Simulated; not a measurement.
According to DFT-LDA with PAW potentials, Mo in the bcc (W type) structure (Im-3m) relaxes to a = 3.112 Å.

Electronic character: metallic (no gap).

Measured, for comparison: a (Å) 3.141 [static lattice; 0 K; as given in Daniel Mejia-Rodriguez, S. B. Trickey, Physical review. B. (2018), arXiv:1807.09216] against 3.112. The calculation is for a static lattice.

Symmetry was held in the LDA relaxation. No spin polarisation was allowed. Scalar-relativistic: spin–orbit coupling is off unless named, which matters more the heavier the elements.

Potentials: the earlier of the program's two PAW sets. The files were generated under PBE; for other functionals the program regenerates the frozen cores, and for LDA and PBEsol the local potential too.
